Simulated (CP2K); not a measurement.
**C4H6 (Bicyclo[1.1.0]butane): AM1**

Aim: the vertical ionisation energy of C4H6 (Bicyclo[1.1.0]butane) at AM1, from 2 runs. 

The calculation is run with CP2K 2026.2.

3 further runs of the same task are left out: 3 that didn't finish.

**The experiment to reproduce.**

From NIST CCCBDB, for the gas: dipole moment 0.68 D.

The results are compared with them further down.

### Step 1. The molecule

The species is C4H6 (10 atoms), meant as a singlet with charge 0. As SMILES, `C1C2CC12`. Geometry: relaxed at PBE0-D4/def2-TZVP.

Bond lengths: C1–C2 1.489 Å, C2–C3 1.489 Å, C1–C4 1.489 Å, C2–C4 1.478 Å, C3–C4 1.489 Å, C1–H5 1.086 Å, C1–H6 1.091 Å, C2–H7 1.078 Å, C3–H8 1.091 Å, C3–H9 1.086 Å, C4–H10 1.078 Å. Some angles: C1–C2–C3 98.3°, C1–C2–C4 60.3°, C3–C2–C4 60.3°, C2–C1–C4 59.5°, C2–C3–C4 59.5°, C1–C4–C2 60.3°, C1–C4–C3 98.3°, C2–C4–C3 60.3°, C1–C2–H7 130.1°, C3–C2–H7 130.1°.

### Step 2. The energy at AM1

job.inp reads:

```
&GLOBAL
   PROJECT job
   RUN_TYPE ENERGY
   PRINT_LEVEL MEDIUM
&END GLOBAL

&FORCE_EVAL
   METHOD QUICKSTEP
   &DFT
      # Quickstep
      &QS
         METHOD AM1
         EPS_DEFAULT 1.0E-10
         &SE
            &COULOMB
               CUTOFF [angstrom] 50
               RC_RANGE [angstrom] 0
            &END COULOMB
            &EXCHANGE
               CUTOFF [angstrom] 50
               RC_RANGE [angstrom] 0
            &END EXCHANGE
         &END SE
      &END QS
      &POISSON
         PERIODIC NONE
         POISSON_SOLVER ANALYTIC
      &END POISSON
      # SCF settings
      &SCF
         SCF_GUESS ATOMIC
         EPS_SCF 1.0E-06
         MAX_SCF 80
         ADDED_MOS 2
         &DIAGONALIZATION
            ALGORITHM STANDARD
         &END DIAGONALIZATION
         &MIXING
            METHOD DIRECT_P_MIXING
            ALPHA 0.4
         &END MIXING
      &END SCF
      # extra output
      &PRINT
         &MOMENTS
            PERIODIC F
            REFERENCE COM
            MAX_MOMENT 1
         &END MOMENTS
         &MO ON
            ENERGIES T
            OCCUPATION_NUMBERS T
            NDIGITS 6
            &EACH
               QS_SCF 0
            &END EACH
            ADD_LAST NUMERIC
         &END MO
         &HIRSHFELD OFF
         &END HIRSHFELD
      &END PRINT
   &END DFT
   # structure
   &SUBSYS
      # vacuum box
      &CELL
         ABC 14.7 15.1 15.4
         PERIODIC NONE
      &END CELL
      &COORD
         C     -0.500360     0.926240    -0.506260
         C     -0.480080    -0.553570    -0.339790
         C      0.234320    -0.614330     0.965540
         C      0.762290     0.222750    -0.147350
         H     -0.581140     1.306650    -1.520300
         H     -0.999060     1.537560     0.247130
         H     -0.700790    -1.335320    -1.047900
         H     -0.206710    -0.123920     1.834450
         H      0.771970    -1.530770     1.190450
         H      1.699560     0.164700    -0.675970
      &END COORD
      &TOPOLOGY
         &CENTER_COORDINATES
         &END CENTER_COORDINATES
      &END TOPOLOGY
   &END SUBSYS
&END FORCE_EVAL
```

Command:

```sh
$ OMP_NUM_THREADS=1 cp2k.psmp -i job.inp -o job.out
```

Output:

```text
CP2K| version string:                                       CP2K version 2026.2
[...]
 GLOBAL| Method name                                                        CP2K
[...]
 GLOBAL| Run type                                                         ENERGY
[...]
                             - Atoms:                                         10
[...]
                             - Spherical basis functions:                     22
[...]
 Number of electrons:                                                         22
[...]
     1 P_Mix/Diag. 0.40E+00    0.0     0.76020673       -14.6717042778 -1.47E+01
[...]
    16 DIIS/Diag.  0.85E-07    0.0     0.00000019       -21.7275878326 -5.52E-12
  *** SCF run converged in    16 steps ***
  Core-core repulsion energy [eV]:                           1432.83552372484905
  Core Hamiltonian energy [eV]:                              -908.46556040341318
  Two-electron integral energy [eV]:                        -2231.21539222122237
  Electronic energy [eV]:                                   -2024.07325651402448
  Total energy [eV]:                                         -591.23773278917531
  Atomic reference energy [eV]:                               594.83984102578768
  Heat of formation [kcal/mol]:                                83.06659586742741
[...]
 SE_DIPOLE| Moment [Debye]         -0.23989185       0.28128400       0.41417768
 SE_DIPOLE| Derivative [a.u.]       0.00000000       0.00000000       0.00000000
 ENERGY| Total FORCE_EVAL ( QS ) energy [hartree]            -21.727587832572610
[...]
```

It took 0.28 s on 1 thread of Arm Neoverse V1, shared host.

### Step 3. The doublet cation, same level

run.inp reads:

```
&global
   project run
   run_type ENERGY
   print_level MEDIUM
&end global

&force_eval
   method QUICKSTEP
   &dft
      charge 1
      multiplicity 2
      lsd T
      &qs
         method AM1
         eps_default 1.0E-10
         &se
            &coulomb
               cutoff [angstrom] 50
               rc_range [angstrom] 0
            &end coulomb
            &exchange
               cutoff [angstrom] 50
               rc_range [angstrom] 0
            &end exchange
         &end se
      &end qs
      &poisson
         periodic NONE
         poisson_solver ANALYTIC
      &end poisson
      &scf
         scf_guess ATOMIC
         eps_scf 1.0E-06
         max_scf 80
         added_mos 2
         &diagonalization
            algorithm STANDARD
         &end diagonalization
         &mixing
            method DIRECT_P_MIXING
            alpha 0.4
         &end mixing
      &end scf
      &print
         &moments
            periodic F
            reference COM
            max_moment 1
         &end moments
         &mo ON
            energies T
            occupation_numbers T
            ndigits 6
            &each
               qs_scf 0
            &end each
            add_last NUMERIC
         &end mo
         &hirshfeld OFF
         &end hirshfeld
      &end print
   &end dft
   &subsys
      &cell
         abc [angstrom] 14.7 15.1 15.4
         periodic NONE
      &end cell
      &coord
         C     -0.500360     0.926240    -0.506260
         C     -0.480080    -0.553570    -0.339790
         C      0.234320    -0.614330     0.965540
         C      0.762290     0.222750    -0.147350
         H     -0.581140     1.306650    -1.520300
         H     -0.999060     1.537560     0.247130
         H     -0.700790    -1.335320    -1.047900
         H     -0.206710    -0.123920     1.834450
         H      0.771970    -1.530770     1.190450
         H      1.699560     0.164700    -0.675970
      &end coord
      &topology
         &center_coordinates
         &end center_coordinates
      &end topology
   &end subsys
&end force_eval
```

Command:

```sh
$ OMP_NUM_THREADS=1 cp2k.psmp run.inp > run.out
```

Output:

```text
CP2K| version string:                                       CP2K version 2026.2
[...]
 GLOBAL| Method name                                                        CP2K
[...]
 GLOBAL| Run type                                                         ENERGY
[...]
                             - Atoms:                                         10
[...]
                             - Spherical basis functions:                     22
[...]
 Number of electrons:                                                         11
[...]
     1 P_Mix/Diag. 0.40E+00    0.0     0.37169672       -14.2607307714 -1.43E+01
[...]
    17 DIIS/Diag.  0.65E-07    0.0     0.00000011       -21.3738606485 -8.73E-12
  *** SCF run converged in    17 steps ***
  Core-core repulsion energy [eV]:                           1432.83552372484905
  Core Hamiltonian energy [eV]:                              -884.14981112033274
  Two-electron integral energy [eV]:                        -2260.59607841265688
  Electronic energy [eV]:                                   -2014.44785032666096
  Total energy [eV]:                                         -581.61232660181201
  Atomic reference energy [eV]:                               594.83984102578768
  Heat of formation [kcal/mol]:                               305.03375323899246
[...]
 SE_DIPOLE| Moment [Debye]         -0.22767764       0.26686253       0.39297248
 SE_DIPOLE| Derivative [a.u.]       0.00000000       0.00000000       0.00000000
 ENERGY| Total FORCE_EVAL ( QS ) energy [hartree]            -21.373860648460870
[...]
```

Wall time 0.3 s (1 thread of Arm Neoverse V1, shared host).

### Step 4. Results

Level: AM1.

```
                                          quantity           value
                        singlet C4H6: total energy    -21.72759 Eh
                       singlet C4H6: dipole moment          0.56 D
                         singlet C4H6: HOMO energy       -10.04 eV
                         singlet C4H6: LUMO energy         2.13 eV
                       singlet C4H6: HOMO–LUMO gap        12.17 eV
                   singlet C4H6: heat of formation   83.1 kcal/mol
                      doublet cation: total energy    -21.37386 Eh
doublet cation: HOMO energy (highest over α and β)       -17.54 eV
 doublet cation: LUMO energy (lowest over α and β)        -9.20 eV
                 doublet cation: heat of formation  305.0 kcal/mol
vertical ionisation energy (to the doublet cation)        9.625 eV
```

Removing an electron at fixed nuclei costs 9.63 eV (929 kJ/mol). Experiment gives 0.68 D for the dipole moment (NIST CCCBDB), so the computed value is 0.12 D (18 %) too low.
